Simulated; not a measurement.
# BSiO (doublet): PBE, r2SCAN, PBE0, B3LYP, wB97M-V, B2PLYP, RPA-PBE over vertical spin and charge gaps, cc-pVTZ, part 2 of 3

Gaussian basis; cc-pVTZ, all electrons in the functionals, frozen cores in the correlation of double hybrids and RPA.

## 12. PBE0, charge 1, singlet

in.yaml

```yaml
crystal:
  periodic: [false, false, false]
  atoms:
    - {symbol: B, position_ang: [0.000000, 0.000000, -1.421400]}
    - {symbol: O, position_ang: [0.000000, 0.000000, -0.129200]}
    - {symbol: Si, position_ang: [0.000000, 0.000000, 1.550600]}
basis:
  gaussian: {orbitals: cc-pVTZ}
total_charge: 1
magnetization: {spin_polarized: true, initial_magnetization: 0}
hamiltonian: {xc: {name: PBE0}}
output: {forces: true, orbitals: {seedname: orbitals}}
```

Started as:

```sh
dft run in.yaml --threads 1 --pin off --events-out ev --progress --plain --max-ram 4096MiB --backend cpu
```

The log of the run (excerpt; [...] marks lines left out):

```text
Functional definition: PBE0
  name "PBE0"
  cite "Adamo & Barone, J. Chem. Phys. 110, 6158 (1999) doi:10.1063/1.478522"
  cite "Perdew, Burke & Ernzerhof, Phys. Rev. Lett. 77, 3865 (1996) doi:10.1103/PhysRevLett.77.3865"
  parent pbe
[...]
663 factors; their error is unknown
[...]
mean field -10585.37876681 eV, -389.0054946530 hartree, gradient 7.0e-6 eV, S^2 0.043769; 12 other end points of the search recorded, 0 dependent functions left out
[...]
reference -10585.37879074 eV, -389.0054955322 hartree; 13, 13 occupied and 81, 81 virtual orbitals, 663 factors
Total energy: -10585.37879074 eV, -389.0054955322 hartree
Atom 0 at     0.000000     0.000000    -1.421400 Å, force    -0.000000    -0.000000    -2.807654 eV/Å
Atom 1 at     0.000000     0.000000    -0.129200 Å, force     0.000000     0.000000     5.292453 eV/Å
Atom 2 at     0.000000     0.000000     1.550600 Å, force    -0.000000     0.000000    -2.484799 eV/Å
Dipole moment:     0.000000     0.000000     1.188166 e Å
```

Run time: 13 s. Hardware: 1 thread of AMD EPYC 7R13, shared host.

From the report: ⟨S²⟩ of the determinant 0.044 (pure singlet: 0.00).

From charge 0, doublet: +7.947 eV.

## 13. PBE0, charge 1, triplet

Changes to in.yaml since step 12:

```diff
@@ -9,4 +9,4 @@
 total_charge: 1
-magnetization: {spin_polarized: true, initial_magnetization: 0}
+magnetization: {spin_polarized: true, initial_magnetization: 2}
 hamiltonian: {xc: {name: PBE0}}
-output: {forces: true, orbitals: {seedname: orbitals}}
+output: {orbitals: {seedname: orbitals}}
```

Started as:

```sh
dft run in.yaml --threads 2 --pin off --events-out ev --progress --plain --max-ram 24576MiB --backend cuda --devices 0, --max-vram 18GiB
```

The log of the run (excerpt; [...] marks lines left out):

```text
Functional definition: PBE0
  name "PBE0"
  cite "Adamo & Barone, J. Chem. Phys. 110, 6158 (1999) doi:10.1063/1.478522"
  cite "Perdew, Burke & Ernzerhof, Phys. Rev. Lett. 77, 3865 (1996) doi:10.1103/PhysRevLett.77.3865"
  parent pbe
[...]
663 factors; their error is unknown
[...]
mean field -10584.45682859 eV, -388.9716140483 hartree, gradient 4.8e-5 eV, S^2 2.019059; 0 other end points of the search recorded, 0 dependent functions left out
reference -10584.45685613 eV, -388.9716150603 hartree; 14, 12 occupied and 80, 82 virtual orbitals, 663 factors
Total energy: -10584.45685613 eV, -388.9716150603 hartree
```

It took 13 s on 1 × H100 (card shared with other runs) with 2 threads of AMD EPYC 7R13, shared host; peak host memory 0.77 GiB.

From the report: ⟨S²⟩ of the determinant 2.019 (pure triplet: 2.00).

From charge 0, doublet: +8.869 eV.

## 14. B3LYP, charge 0, doublet

Changes to in.yaml since step 13:

```diff
@@ -8,5 +8,3 @@
   gaussian: {orbitals: cc-pVTZ}
-total_charge: 1
-magnetization: {spin_polarized: true, initial_magnetization: 2}
-hamiltonian: {xc: {name: PBE0}}
-output: {orbitals: {seedname: orbitals}}
+magnetization: {spin_polarized: true, initial_magnetization: 1}
+hamiltonian: {xc: {name: B3LYP}}
```

Launched as before.

The log of the run (excerpt; [...] marks lines left out):

```text
Functional definition: B3LYP
  name "B3LYP"
  cite "Stephens, Devlin, Chabalowski & Frisch, J. Phys. Chem. 98, 11623 (1994) doi:10.1021/j100096a001"
  cite "Becke, Phys. Rev. A 38, 3098 (1988) doi:10.1103/PhysRevA.38.3098"
  cite "Lee, Yang & Parr, Phys. Rev. B 37, 785 (1988) doi:10.1103/PhysRevB.37.785"
  cite "Vosko, Wilk & Nusair, Can. J. Phys. 58, 1200 (1980) doi:10.1139/p80-159"
[...]
663 factors; their error is unknown
[...]
mean field -10600.61747762 eV, -389.5655069459 hartree, gradient 7.3e-5 eV, S^2 0.755397; 2 other end points of the search recorded, 0 dependent functions left out
reference -10600.61766788 eV, -389.5655139380 hartree; 14, 13 occupied and 80, 81 virtual orbitals, 663 factors
Total energy: -10600.61766788 eV, -389.5655139380 hartree
```

Wall time 12 s (1 × H100 (card shared with other runs) with 2 threads of AMD EPYC 7R13, shared host); peak host memory 0.78 GiB.

From the report: ⟨S²⟩ of the determinant 0.755 (pure doublet: 0.75).

## 15. B3LYP, charge 0, quartet

Changes to in.yaml since step 14:

```diff
@@ -8,3 +8,3 @@
   gaussian: {orbitals: cc-pVTZ}
-magnetization: {spin_polarized: true, initial_magnetization: 1}
+magnetization: {spin_polarized: true, initial_magnetization: 3}
 hamiltonian: {xc: {name: B3LYP}}
```

Launched as before.

The log of the run (excerpt; [...] marks lines left out):

```text
Functional definition: B3LYP
  name "B3LYP"
  cite "Stephens, Devlin, Chabalowski & Frisch, J. Phys. Chem. 98, 11623 (1994) doi:10.1021/j100096a001"
  cite "Becke, Phys. Rev. A 38, 3098 (1988) doi:10.1103/PhysRevA.38.3098"
  cite "Lee, Yang & Parr, Phys. Rev. B 37, 785 (1988) doi:10.1103/PhysRevB.37.785"
  cite "Vosko, Wilk & Nusair, Can. J. Phys. 58, 1200 (1980) doi:10.1139/p80-159"
[...]
663 factors; their error is unknown
[...]
mean field -10598.38140620 eV, -389.4833328370 hartree, gradient 3.3e-5 eV, S^2 3.771319; 1 other end points of the search recorded, 0 dependent functions left out
reference -10598.38160112 eV, -389.4833400002 hartree; 15, 12 occupied and 79, 82 virtual orbitals, 663 factors
Total energy: -10598.38160112 eV, -389.4833400002 hartree
```

Wall time 9.5 s (1 × H100 (card shared with other runs) with 2 threads of AMD EPYC 7R13, shared host); peak host memory 0.77 GiB.

From the report: ⟨S²⟩ of the determinant 3.771 (pure quartet: 3.75).

From charge 0, doublet: +2.236 eV.

## 16. B3LYP, charge 1, singlet

Changes to in.yaml since step 15:

```diff
@@ -8,3 +8,4 @@
   gaussian: {orbitals: cc-pVTZ}
-magnetization: {spin_polarized: true, initial_magnetization: 3}
+total_charge: 1
+magnetization: {spin_polarized: true, initial_magnetization: 0}
 hamiltonian: {xc: {name: B3LYP}}
```

Started as:

```sh
dft run in.yaml --threads 1 --pin off --events-out ev --progress --plain --max-ram 4096MiB --backend cpu
```

The log of the run (excerpt; [...] marks lines left out):

```text
Functional definition: B3LYP
  name "B3LYP"
  cite "Stephens, Devlin, Chabalowski & Frisch, J. Phys. Chem. 98, 11623 (1994) doi:10.1021/j100096a001"
  cite "Becke, Phys. Rev. A 38, 3098 (1988) doi:10.1103/PhysRevA.38.3098"
  cite "Lee, Yang & Parr, Phys. Rev. B 37, 785 (1988) doi:10.1103/PhysRevB.37.785"
  cite "Vosko, Wilk & Nusair, Can. J. Phys. 58, 1200 (1980) doi:10.1139/p80-159"
[...]
663 factors; their error is unknown
[...]
mean field -10592.74065289 eV, -389.2760389762 hartree, gradient 6.9e-6 eV, S^2 0.040388; 15 other end points of the search recorded, 0 dependent functions left out
reference -10592.74085203 eV, -389.2760462945 hartree; 13, 13 occupied and 81, 81 virtual orbitals, 663 factors
Total energy: -10592.74085203 eV, -389.2760462945 hartree
```

It took 18 s on 1 thread of AMD EPYC 7R13, shared host.

From the report: ⟨S²⟩ of the determinant 0.040 (pure singlet: 0.00).

From charge 0, doublet: +7.877 eV.

## 17. B3LYP, charge 1, triplet

Changes to in.yaml since step 16:

```diff
@@ -9,3 +9,3 @@
 total_charge: 1
-magnetization: {spin_polarized: true, initial_magnetization: 0}
+magnetization: {spin_polarized: true, initial_magnetization: 2}
 hamiltonian: {xc: {name: B3LYP}}
```

Started as:

```sh
dft run in.yaml --threads 2 --pin off --events-out ev --progress --plain --max-ram 24576MiB --backend cuda --devices 0, --max-vram 18GiB
```

The log of the run (excerpt; [...] marks lines left out):

```text
Functional definition: B3LYP
  name "B3LYP"
  cite "Stephens, Devlin, Chabalowski & Frisch, J. Phys. Chem. 98, 11623 (1994) doi:10.1021/j100096a001"
  cite "Becke, Phys. Rev. A 38, 3098 (1988) doi:10.1103/PhysRevA.38.3098"
  cite "Lee, Yang & Parr, Phys. Rev. B 37, 785 (1988) doi:10.1103/PhysRevB.37.785"
  cite "Vosko, Wilk & Nusair, Can. J. Phys. 58, 1200 (1980) doi:10.1139/p80-159"
[...]
663 factors; their error is unknown
[...]
mean field -10591.62331447 eV, -389.2349775466 hartree, gradient 8.8e-5 eV, S^2 2.012690; 1 other end points of the search recorded, 0 dependent functions left out
reference -10591.62351633 eV, -389.2349849647 hartree; 14, 12 occupied and 80, 82 virtual orbitals, 663 factors
Total energy: -10591.62351633 eV, -389.2349849647 hartree
```

Run time: 8.5 s. Hardware: 1 × H100 (card shared with other runs) with 2 threads of AMD EPYC 7R13, shared host; peak host memory 0.77 GiB.

From the report: ⟨S²⟩ of the determinant 2.013 (pure triplet: 2.00).

From charge 0, doublet: +8.994 eV.

## 18. wB97M-V, charge 0, doublet

Changes to in.yaml since step 17:

```diff
@@ -8,4 +8,4 @@
   gaussian: {orbitals: cc-pVTZ}
-total_charge: 1
-magnetization: {spin_polarized: true, initial_magnetization: 2}
-hamiltonian: {xc: {name: B3LYP}}
+magnetization: {spin_polarized: true, initial_magnetization: 1}
+hamiltonian: {xc: {name: wB97M-V}}
+output: {orbitals: {seedname: orbitals}}
```

The command is unchanged.

The log of the run (excerpt; [...] marks lines left out):

```text
Functional definition: wB97M-V
  name "wB97M-V"
  cite "Mardirossian & Head-Gordon, J. Chem. Phys. 144, 214110 (2016) doi:10.1063/1.4952647"
  cite "Becke, J. Chem. Phys. 107, 8554 (1997) doi:10.1063/1.475007"
  cite "Vydrov & Van Voorhis, J. Chem. Phys. 133, 244103 (2010) doi:10.1063/1.3521275"
  # Of w^i u^j: cxij and so on, Table III.
[...]
  gx(w, u) = 1 - cx + cx01*u + cx10*w
[...]
      + integral(e_c_pw_mod_opposite_spin*gos(b97_w_opposite, b97_u_opposite)) + vv10(b, c)
663 factors; their error is unknown
118 factors; integrals over basis functions are off by at most 1.3e-4 eV
[...]
mean field -10598.92146370 eV, -389.5031795840 hartree, gradient 8.5e-5 eV, S^2 0.751723; 0 other end points of the search recorded, 0 dependent functions left out
reference -10598.92149652 eV, -389.5031807899 hartree; 14, 13 occupied and 80, 81 virtual orbitals, 663 factors
Total energy: -10598.92149652 eV, -389.5031807899 hartree
```

Run time: 13 s. Hardware: 1 × H100 (card shared with other runs) with 2 threads of AMD EPYC 7R13, shared host; peak host memory 0.83 GiB.

From the report: ⟨S²⟩ of the determinant 0.752 (pure doublet: 0.75).

## 19. wB97M-V, charge 0, quartet

Changes to in.yaml since step 18:

```diff
@@ -8,3 +8,3 @@
   gaussian: {orbitals: cc-pVTZ}
-magnetization: {spin_polarized: true, initial_magnetization: 1}
+magnetization: {spin_polarized: true, initial_magnetization: 3}
 hamiltonian: {xc: {name: wB97M-V}}
```

The command is unchanged.

The log of the run (excerpt; [...] marks lines left out):

```text
Functional definition: wB97M-V
  name "wB97M-V"
  cite "Mardirossian & Head-Gordon, J. Chem. Phys. 144, 214110 (2016) doi:10.1063/1.4952647"
  cite "Becke, J. Chem. Phys. 107, 8554 (1997) doi:10.1063/1.475007"
  cite "Vydrov & Van Voorhis, J. Chem. Phys. 133, 244103 (2010) doi:10.1063/1.3521275"
  # Of w^i u^j: cxij and so on, Table III.
[...]
  gx(w, u) = 1 - cx + cx01*u + cx10*w
[...]
      + integral(e_c_pw_mod_opposite_spin*gos(b97_w_opposite, b97_u_opposite)) + vv10(b, c)
663 factors; their error is unknown
118 factors; integrals over basis functions are off by at most 1.3e-4 eV
[...]
mean field -10596.13300563 eV, -389.4007056401 hartree, gradient 9.9e-6 eV, S^2 3.776758; 1 other end points of the search recorded, 0 dependent functions left out
reference -10596.13303724 eV, -389.4007068016 hartree; 15, 12 occupied and 79, 82 virtual orbitals, 663 factors
Total energy: -10596.13303724 eV, -389.4007068016 hartree
```

Wall time 16 s (1 × H100 (card shared with other runs) with 2 threads of AMD EPYC 7R13, shared host); peak host memory 0.83 GiB.

From the report: ⟨S²⟩ of the determinant 3.777 (pure quartet: 3.75).

From charge 0, doublet: +2.788 eV.

## 20. wB97M-V, charge 1, singlet

Changes to in.yaml since step 19:

```diff
@@ -8,4 +8,5 @@
   gaussian: {orbitals: cc-pVTZ}
-magnetization: {spin_polarized: true, initial_magnetization: 3}
+total_charge: 1
+magnetization: {spin_polarized: true, initial_magnetization: 0}
 hamiltonian: {xc: {name: wB97M-V}}
-output: {orbitals: {seedname: orbitals}}
+output: {forces: true, orbitals: {seedname: orbitals}}
```

Started as:

```sh
dft run in.yaml --threads 1 --pin off --events-out ev --progress --plain --max-ram 4096MiB --backend cpu
```

The log of the run (excerpt; [...] marks lines left out):

```text
Functional definition: wB97M-V
  name "wB97M-V"
  cite "Mardirossian & Head-Gordon, J. Chem. Phys. 144, 214110 (2016) doi:10.1063/1.4952647"
  cite "Becke, J. Chem. Phys. 107, 8554 (1997) doi:10.1063/1.475007"
  cite "Vydrov & Van Voorhis, J. Chem. Phys. 133, 244103 (2010) doi:10.1063/1.3521275"
  # Of w^i u^j: cxij and so on, Table III.
[...]
  gx(w, u) = 1 - cx + cx01*u + cx10*w
[...]
reference -10591.36183228 eV, -389.2253682533 hartree; 13, 13 occupied and 81, 81 virtual orbitals, 663 factors
Total energy: -10591.36183228 eV, -389.2253682533 hartree
Atom 0 at     0.000000     0.000000    -1.421400 Å, force    -0.000000     0.000000    -3.016654 eV/Å
Atom 1 at     0.000000     0.000000    -0.129200 Å, force     0.000000     0.000000     5.586207 eV/Å
Atom 2 at     0.000000     0.000000     1.550600 Å, force    -0.000000    -0.000000    -2.569553 eV/Å
Dipole moment:    -0.000000    -0.000000     1.262929 e Å
```

It took 7 s on 1 thread of AMD EPYC 7R13, shared host; peak memory 0.27 GiB.

From the report: ⟨S²⟩ of the determinant 0.000 (pure singlet: 0.00).

From charge 0, doublet: +7.560 eV.

## 21. wB97M-V, charge 1, triplet

Changes to in.yaml since step 20:

```diff
@@ -9,4 +9,4 @@
 total_charge: 1
-magnetization: {spin_polarized: true, initial_magnetization: 0}
+magnetization: {spin_polarized: true, initial_magnetization: 2}
 hamiltonian: {xc: {name: wB97M-V}}
-output: {forces: true, orbitals: {seedname: orbitals}}
+output: {orbitals: {seedname: orbitals}}
```

Started as:

```sh
dft run in.yaml --threads 2 --pin off --events-out ev --progress --plain --max-ram 24576MiB --backend cuda --devices 0, --max-vram 18GiB
```

The log of the run (excerpt; [...] marks lines left out):

```text
Functional definition: wB97M-V
  name "wB97M-V"
  cite "Mardirossian & Head-Gordon, J. Chem. Phys. 144, 214110 (2016) doi:10.1063/1.4952647"
  cite "Becke, J. Chem. Phys. 107, 8554 (1997) doi:10.1063/1.475007"
  cite "Vydrov & Van Voorhis, J. Chem. Phys. 133, 244103 (2010) doi:10.1063/1.3521275"
  # Of w^i u^j: cxij and so on, Table III.
[...]
  gx(w, u) = 1 - cx + cx01*u + cx10*w
[...]
      + integral(e_c_pw_mod_opposite_spin*gos(b97_w_opposite, b97_u_opposite)) + vv10(b, c)
663 factors; their error is unknown
118 factors; integrals over basis functions are off by at most 1.3e-4 eV
[...]
mean field -10589.73685076 eV, -389.1656512839 hartree, gradient 1.0e-5 eV, S^2 2.012518; 0 other end points of the search recorded, 0 dependent functions left out
reference -10589.73688824 eV, -389.1656526613 hartree; 14, 12 occupied and 80, 82 virtual orbitals, 663 factors
Total energy: -10589.73688824 eV, -389.1656526613 hartree
```

Wall time 4.3 s (1 × H100 (card shared with other runs) with 2 threads of AMD EPYC 7R13, shared host); peak host memory 0.83 GiB.

From the report: ⟨S²⟩ of the determinant 2.013 (pure triplet: 2.00).

From charge 0, doublet: +9.185 eV.

[end of part 2 of 3]
